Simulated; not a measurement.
# MgNH (triplet): from Hartree-Fock to the top rungs at scale of all distances = 2.039, 6-31G, part 2 of 2

Gaussian basis; 6-31G, core rule «outside noble gas», up to 6 orbitals frozen. The steps go on from the part before.

### Step 11. CCSDTQ on UHF

The input, in.yaml:

```yaml
crystal:
  periodic: [false, false, false]
  atoms:
    - {symbol: N, position_ang: [0.000000, 0.000000, 0.591786]}
    - {symbol: Mg, position_ang: [0.000000, 0.000000, -3.245001]}
    - {symbol: H, position_ang: [0.000000, 0.000000, 2.653215]}
basis:
  gaussian: {orbitals: 6-31G}
magnetization: {spin_polarized: true, initial_magnetization: 2}
correlation: {method: ccsdtq, electrons: outside_noble_gas}
```

Launch:

```sh
$ dft run in.yaml --threads 1 --pin off --events-out ev --progress --plain --max-ram 2393MiB
```

Output, shortened:

```text
Functional definition: HF
  name "HF"
  cite "Fock, Z. Phys. 61, 126 (1930) doi:10.1007/BF01340294"
  parent pbe
[...]
489 factors; integrals over basis functions are off by at most 5.0e-8 eV
[...]
mean field -6924.68876069 eV, -254.4776182327 hartree, gradient 4.5e-7 eV, S^2 2.909875; 17 other end points of the search recorded, 0 dependent functions left out
determinant -6924.68876069 eV, -254.4776182327 hartree, with singles and doubles -6926.64768003 eV, -254.5496071907 hartree
determinant -6922.88979732 eV, -254.4115075482 hartree, with singles and doubles -6925.89645827 eV, -254.5220003002 hartree
determinant -6922.42599246 eV, -254.3944630340 hartree, with singles and doubles -6923.39652276 eV, -254.4301293645 hartree
determinant -6922.40083478 eV, -254.3935385064 hartree, with singles and doubles -6923.45893447 eV, -254.4324229528 hartree
[...]
determinant -6921.54695396 eV, -254.3621589649 hartree, with singles and doubles -6924.03468021 eV, -254.4535812185 hartree
determinant -6921.46631790 eV, -254.3591956446 hartree, with singles and doubles -6923.71882542 eV, -254.4419737689 hartree
determinant -6921.34325786 eV, -254.3546732715 hartree, with singles and doubles -6923.69068605 eV, -254.4409396661 hartree
determinant -6921.63801839 eV, -254.3655055212 hartree, with singles and doubles -6926.14914068 eV, -254.5312862075 hartree
6 core orbitals not correlated: weight in the atoms' cores, before any rotation towards them, 1.000 or more for the frozen orbitals, at most 0.000 for the correlated occupied ones
reference -6924.68876069 eV, -254.4776182327 hartree; 5, 3 occupied and 13, 15 virtual orbitals, 489 factors
second order -1.29083540 eV of doubles, -0.00000000 eV of singles
cycle   1  -1.66133960 eV  change   -3.7e-1 eV  update   7.9e-2
[...]
cycle  43  -2.12021017 eV  change    4.5e-8 eV  update   9.9e-7
Total energy: -6926.80897085 eV, -254.5555345192 hartree
```

Wall time 53 s (1 thread of INTEL XEON PLATINUM 8581C at 2.10GHz, shared host).

From the report: ⟨S²⟩ of the determinant 2.910 (pure triplet: 2.00); correlation -2.1202 eV; T1 0.055; largest double amplitude 0.29. 

### Step 12. CASSCF and MRCISD+Q, 4 electrons in 4 orbitals

in.yaml, as its differences from that of step 11:

```diff
@@ -8,3 +8,3 @@
   gaussian: {orbitals: 6-31G}
-magnetization: {spin_polarized: true, initial_magnetization: 2}
-correlation: {method: ccsdtq, electrons: outside_noble_gas}
+magnetization: {spin_polarized: false, initial_magnetization: 2}
+correlation: {method: fic_mrcisd_q, electrons: outside_noble_gas, active_space: {window: {electrons: 4, orbitals: 4}}}
```

Launched as before.

Output, shortened:

```text
Functional definition: HF
  name "HF"
  cite "Fock, Z. Phys. 61, 126 (1930) doi:10.1007/BF01340294"
  parent pbe
[...]
296 factors; integrals over basis functions are off by at most 2.3e-4 eV
[...]
mean field -6921.64147753 eV, -254.3656326423 hartree, gradient 6.9e-6 eV, S^2 2.000000; 9 other end points of the search recorded, 0 dependent functions left out
reference -6921.64147753 eV, -254.3656326423 hartree; 11, 9 occupied and 13, 15 virtual orbitals, 296 factors
state -6924.82258370 eV, -254.4825361376 hartree
contracted CI cycle   1: correlation 0.00000000 eV, 0.0000000000 hartree, residual 9.02e0 eV
contracted CI cycle   2: correlation -1.80344463 eV, -0.0662753676 hartree, residual 1.58e0 eV
contracted CI cycle   3: correlation -1.86586068 eV, -0.0685691154 hartree, residual 4.78e-1 eV
contracted CI cycle   4: correlation -1.87117513 eV, -0.0687644178 hartree, residual 1.53e-1 eV
[...]
contracted CI cycle  11: correlation -2.16208751 eV, -0.0794552505 hartree, residual 1.40e-2 eV
contracted CI cycle  12: correlation -2.16209538 eV, -0.0794555399 hartree, residual 9.63e-3 eV
contracted CI cycle  13: correlation -2.16210194 eV, -0.0794557807 hartree, residual 9.89e-3 eV
contracted CI cycle  14: correlation -2.16210597 eV, -0.0794559289 hartree, residual 5.97e-3 eV
contracted CI cycle  15: correlation -2.16210711 eV, -0.0794559706 hartree, residual 3.30e-3 eV
contracted CI cycle  16: correlation -2.16210758 eV, -0.0794559880 hartree, residual 2.59e-3 eV
contracted CI cycle  17: correlation -2.16210788 eV, -0.0794559991 hartree, residual 1.69e-3 eV
contracted CI cycle  18: correlation -2.16210799 eV, -0.0794560031 hartree, residual 9.48e-4 eV
state -6921.20198448 eV, -254.3494815703 hartree; corrected -6923.60962840 eV, -254.4379608527 hartree
state -6924.82258370 eV, -254.4825361376 hartree; corrected -6926.85375440 eV, -254.5571802841 hartree
Total energy: -6926.85375440 eV, -254.5571802841 hartree
```

Run time: 1.3 s. Hardware: 1 thread of INTEL XEON PLATINUM 8581C at 2.10GHz, shared host.

From the report: 10 determinants; active occupations 1.47, 1.00, 1.00, 0.53.

### Step 13. CASSCF and NEVPT2, 4 electrons in 4 orbitals

in.yaml, as its differences from that of step 12:

```diff
@@ -9,2 +9,2 @@
 magnetization: {spin_polarized: false, initial_magnetization: 2}
-correlation: {method: fic_mrcisd_q, electrons: outside_noble_gas, active_space: {window: {electrons: 4, orbitals: 4}}}
+correlation: {method: sc_nevpt2, electrons: outside_noble_gas, active_space: {window: {electrons: 4, orbitals: 4}}}
```

Same command.

Output, shortened:

```text
Functional definition: HF
  name "HF"
  cite "Fock, Z. Phys. 61, 126 (1930) doi:10.1007/BF01340294"
  parent pbe
[...]
296 factors; integrals over basis functions are off by at most 2.3e-4 eV
[...]
mean field -6921.64147753 eV, -254.3656326423 hartree, gradient 6.9e-6 eV, S^2 2.000000; 9 other end points of the search recorded, 0 dependent functions left out
reference -6921.64147753 eV, -254.3656326423 hartree; 11, 9 occupied and 13, 15 virtual orbitals, 296 factors
state -6924.82258370 eV, -254.4825361376 hartree
state -6924.82258370 eV, -254.4825361376 hartree; corrected -6926.12577718 eV, -254.5304276148 hartree
state -6921.20198448 eV, -254.3494815703 hartree
state -6921.20198448 eV, -254.3494815703 hartree; corrected -6922.64505932 eV, -254.4025135926 hartree
state -6924.82258370 eV, -254.4825361376 hartree; corrected -6926.12577718 eV, -254.5304276148 hartree
Total energy: -6926.12577718 eV, -254.5304276148 hartree
```

It took 0.66 s on 1 thread of INTEL XEON PLATINUM 8581C at 2.10GHz, shared host.

From the report: 10 determinants; active occupations 1.47, 1.00, 1.00, 0.53.

### Step 14. CASSCF and MRCISD+Q, 8 electrons in 9 orbitals

in.yaml, as its differences from that of step 13:

```diff
@@ -9,2 +9,2 @@
 magnetization: {spin_polarized: false, initial_magnetization: 2}
-correlation: {method: sc_nevpt2, electrons: outside_noble_gas, active_space: {window: {electrons: 4, orbitals: 4}}}
+correlation: {method: fic_mrcisd_q, electrons: outside_noble_gas, active_space: {window: {electrons: 8, orbitals: 9}, shells: [{species: H, l: s, shell: 1}, {species: Mg, l: s, shell: 3}, {species: Mg, l: p, shell: 3}, {species: "N", l: s, shell: 2}, {species: "N", l: p, shell: 2}]}}
```

Same command.

Output, shortened:

```text
Functional definition: HF
  name "HF"
  cite "Fock, Z. Phys. 61, 126 (1930) doi:10.1007/BF01340294"
  parent pbe
[...]
489 factors; integrals over basis functions are off by at most 5.0e-8 eV
[...]
mean field -6921.64151933 eV, -254.3656341783 hartree, gradient 6.8e-6 eV, S^2 2.000000; 9 other end points of the search recorded, 0 dependent functions left out
reference -6921.64151933 eV, -254.3656341783 hartree; 11, 9 occupied and 13, 15 virtual orbitals, 489 factors
state -6925.70681032 eV, -254.5150308666 hartree
contracted CI cycle   1: correlation 0.00000000 eV, 0.0000000000 hartree, residual 8.39e0 eV
contracted CI cycle   2: correlation -1.05013270 eV, -0.0385916650 hartree, residual 1.17e0 eV
contracted CI cycle   3: correlation -1.07298786 eV, -0.0394315764 hartree, residual 2.54e-1 eV
contracted CI cycle   4: correlation -1.07432330 eV, -0.0394806529 hartree, residual 5.98e-2 eV
contracted CI cycle   5: correlation -1.07440149 eV, -0.0394835265 hartree, residual 1.56e-2 eV
contracted CI cycle   6: correlation -1.07440662 eV, -0.0394837151 hartree, residual 4.53e-3 eV
contracted CI cycle   7: correlation -1.07440702 eV, -0.0394837299 hartree, residual 1.16e-3 eV
state -6925.70681032 eV, -254.5150308666 hartree; corrected -6926.80105976 eV, -254.5552437917 hartree
Total energy: -6926.80105976 eV, -254.5552437917 hartree
Checks for a lower state left out: starts, orbital_swaps
```

Run time: 3.7 s. Hardware: 1 thread of INTEL XEON PLATINUM 8581C at 2.10GHz, shared host; peak memory 0.34 GiB.

From the report: 3,880 determinants; active occupations 2.00, 1.85, 1.47, 1.00, 1.00, 0.53, 0.05, 0.05, 0.05.

### Step 15. CASSCF and NEVPT2, 8 electrons in 9 orbitals

The input, in.yaml:

```yaml
crystal:
  periodic: [false, false, false]
  atoms:
    - {symbol: N, position_ang: [0.000000, 0.000000, 0.591786]}
    - {symbol: Mg, position_ang: [0.000000, 0.000000, -3.245001]}
    - {symbol: H, position_ang: [0.000000, 0.000000, 2.653215]}
basis:
  gaussian: {orbitals: 6-31G}
magnetization: {spin_polarized: false, initial_magnetization: 2}
correlation: {method: sc_nevpt2, electrons: outside_noble_gas, active_space: {window: {electrons: 8, orbitals: 9}, shells: [{species: H, l: s, shell: 1}, {species: Mg, l: s, shell: 3}, {species: Mg, l: p, shell: 3}, {species: "N", l: s, shell: 2}, {species: "N", l: p, shell: 2}]}}
```

The command is unchanged.

Output, shortened:

```text
Functional definition: HF
  name "HF"
  cite "Fock, Z. Phys. 61, 126 (1930) doi:10.1007/BF01340294"
  parent pbe
[...]
489 factors; integrals over basis functions are off by at most 5.0e-8 eV
[...]
mean field -6921.64151933 eV, -254.3656341783 hartree, gradient 6.8e-6 eV, S^2 2.000000; 9 other end points of the search recorded, 0 dependent functions left out
reference -6921.64151933 eV, -254.3656341783 hartree; 11, 9 occupied and 13, 15 virtual orbitals, 489 factors
state -6925.70681032 eV, -254.5150308666 hartree
state -6925.70681032 eV, -254.5150308666 hartree; corrected -6926.46079828 eV, -254.5427394129 hartree
Total energy: -6926.46079828 eV, -254.5427394129 hartree
Checks for a lower state left out: starts, orbital_swaps
```

Wall time 2.4 s (1 thread of INTEL XEON PLATINUM 8581C at 2.10GHz, shared host).

From the report: 3,880 determinants; active occupations 2.00, 1.85, 1.47, 1.00, 1.00, 0.53, 0.05, 0.05, 0.05.

### Step 16. Full CI

The input, in.yaml:

```yaml
crystal:
  periodic: [false, false, false]
  atoms:
    - {symbol: N, position_ang: [0.000000, 0.000000, 0.591786]}
    - {symbol: Mg, position_ang: [0.000000, 0.000000, -3.245001]}
    - {symbol: H, position_ang: [0.000000, 0.000000, 2.653215]}
basis:
  gaussian: {orbitals: 6-31G}
magnetization: {spin_polarized: false, initial_magnetization: 2}
correlation: {method: fci, electrons: outside_noble_gas}
```

The command is unchanged.

Output, shortened:

```text
Functional definition: HF
  name "HF"
  cite "Fock, Z. Phys. 61, 126 (1930) doi:10.1007/BF01340294"
  parent pbe
[...]
489 factors; integrals over basis functions are off by at most 5.0e-8 eV
[...]
mean field -6921.64151933 eV, -254.3656341783 hartree, gradient 6.8e-6 eV, S^2 2.000000; 9 other end points of the search recorded, 0 dependent functions left out
[...]
determinant -6921.64151933 eV, -254.3656341783 hartree, with singles and doubles -6926.65446468 eV, -254.5498565218 hartree
determinant -6920.86647638 eV, -254.3371518751 hartree, with singles and doubles -6923.45848776 eV, -254.4324065364 hartree
determinant -6920.50548319 eV, -254.3238856201 hartree, with singles and doubles -6923.12132963 eV, -254.4200162035 hartree
determinant -6921.64151933 eV, -254.3656341783 hartree, with singles and doubles -6926.68230491 eV, -254.5508796316 hartree
unrestricted determinant -6924.68876069 eV, -254.4776182326 hartree, S^2 2.9099
6 core orbitals not correlated: weight in the atoms' cores, before any rotation towards them, 1.000 or more for the frozen orbitals, at most 0.000 for the correlated occupied ones
reference -6921.64151933 eV, -254.3656341783 hartree; 5, 3 occupied and 13, 15 virtual orbitals, 489 factors
state -6926.80775515 eV, -254.5554898429 hartree
Total energy: -6926.80775515 eV, -254.5554898429 hartree
```

It took 18 s on 1 thread of INTEL XEON PLATINUM 8581C at 2.10GHz, shared host; peak memory 0.38 GiB.

From the report: 2,340,352 determinants, symmetry A2.

### Step 17. Natural occupations

Natural occupations of the FCI state about the gap (report; correlated orbitals 1 to 10): 1.984, 1.851, 1.504, 0.995, 0.995, 0.493, 0.049, 0.049, 0.048, 0.011. The count of effectively unpaired electrons, Σ n²(2 − n)², is 3.21; a single determinant of this spin has 2.

### Step 18. Misses and costs

The yardstick is full CI for this spin, exact in this basis with these frozen cores. Rows without a time are mean-field rows or come out of runs for another level: lower rungs of the coupled-cluster runs, CASSCF and MRCISD of the multireference runs, or the Hartree-Fock search.

Differences are taken before rounding.

| method | energy from the lowest ROHF (kcal/mol) | from FCI (kcal/mol) | time |
| --- | --- | --- | --- |
| ROHF | 0.00 | +119.14 |  |
| UHF | -70.27 | +48.87 |  |
| RMP2 | -70.99 | +48.15 |  |
| UMP2 | -100.04 | +19.10 |  |
| CISD | -102.36 | +16.78 | 0.75 s |
| RCCSD | -116.25 | +2.89 |  |
| UCCSD | -117.48 | +1.66 |  |
| RCCSD(T) | -118.82 | +0.32 | 1.4 s |
| UCCSD(T) | -118.37 | +0.77 | 1.3 s |
| BCCD(T) | -118.36 | +0.78 | 1.7 s |
| RCCSDT | -118.94 | +0.20 |  |
| UCCSDT | -119.09 | +0.05 |  |
| CISDTQ | -118.44 | +0.69 | 7 s |
| RCCSDT(Q) | -119.17 | -0.04 | 6 s |
| UCCSDT(Q) | -119.15 | -0.01 | 6 s |
| RCCSDTQ | -119.14 | 0.00 | 54 s |
| UCCSDTQ | -119.17 | -0.03 | 53 s |
| CASSCF pair | -73.36 | +45.78 |  |
| NEVPT2 pair | -103.41 | +15.73 | 0.66 s |
| MRCISD pair | -116.52 | +2.62 |  |
| MRCISD+Q pair | -120.20 | -1.06 | 1.3 s |
| CASSCF valence | -93.75 | +25.39 |  |
| NEVPT2 valence | -111.14 | +8.00 | 2.4 s |
| MRCISD valence | -118.53 | +0.61 |  |
| MRCISD+Q valence | -118.98 | +0.15 | 3.7 s |
| FCI | -119.14 | 0 | 18 s |

Among the levels timed on like hardware and quicker than the yardstick, those that no quicker one beats, quickest first: NEVPT2 pair (0.66 s, +15.73 kcal/mol); UCCSD(T) (1.3 s, +0.77 kcal/mol); RCCSD(T) (1.4 s, +0.32 kcal/mol); MRCISD+Q valence (3.7 s, +0.15 kcal/mol); UCCSDT(Q) (6 s, -0.01 kcal/mol).

The program flags RCCSD(T), BCCD(T), RCCSDT(Q), RCCSDTQ as in doubt (see the logs), so those rows may rest on another solution.

### Step 19. What came out

What follows sums up all 2 parts.

| quantity | value |
| --- | --- |
| FCI from the ROHF energy | -5.1663 eV |
| RMP2 from FCI | +48.15 kcal/mol |
| UMP2 from FCI | +19.10 kcal/mol |
| RCCSD from FCI | +2.89 kcal/mol |
| RCCSD(T) from FCI | +0.32 kcal/mol |
| UCCSD(T) from FCI | +0.77 kcal/mol |
| RCCSDT(Q) from FCI | -0.04 kcal/mol |
| UCCSDT(Q) from FCI | -0.01 kcal/mol |
| NEVPT2 pair from FCI | +15.73 kcal/mol |
| MRCISD+Q pair from FCI | -1.06 kcal/mol |
| NEVPT2 valence from FCI | +8.00 kcal/mol |
| levels within 1 kcal/mol (43 meV) | RCCSD(T), UCCSD(T), BCCD(T), RCCSDT, UCCSDT, CISDTQ, RCCSDT(Q), UCCSDT(Q), RCCSDTQ, UCCSDTQ, MRCISD valence, MRCISD+Q valence |
| T1 diagnostic | 0.113 |
| effectively unpaired electrons | 3.21 |

What this shows: RCCSD(T) misses by +0.32 kcal/mol, 0.3 % of the correlation energy. MRCISD+Q pair falls below full CI: the +Q correction isn't variational, and the cores differ from full CI's. The occupations show strong static correlation (3.2 unpaired electrons where one determinant has 2). Coupled cluster on one determinant still stays close here. Of the multireference levels listed MRCISD+Q valence comes nearest in total energy (+0.15 kcal/mol), which doesn't show that its space is the better one. These misses are within one basis, not against nature; the frozen cores of restricted and unrestricted runs differ, which can shift their rows.

Levels on UHF freeze UHF's core orbitals, full CI those of ROHF, so the U rows can settle a little off it for that reason alone.

With open shells the CI space here admits some higher excitations, so it is larger than plain CISD.

For cost: UCCSDT(Q) gets within 0.01 kcal/mol in 6 s, where FCI took 18 s; the quickest level in the cost chart, NEVPT2 pair, takes 0.66 s and misses by 15.73 kcal/mol.

Hardware used for the timed runs behind this: one thread of Intel Xeon Platinum 8581C. The machines were shared with other jobs. The program was a development build.
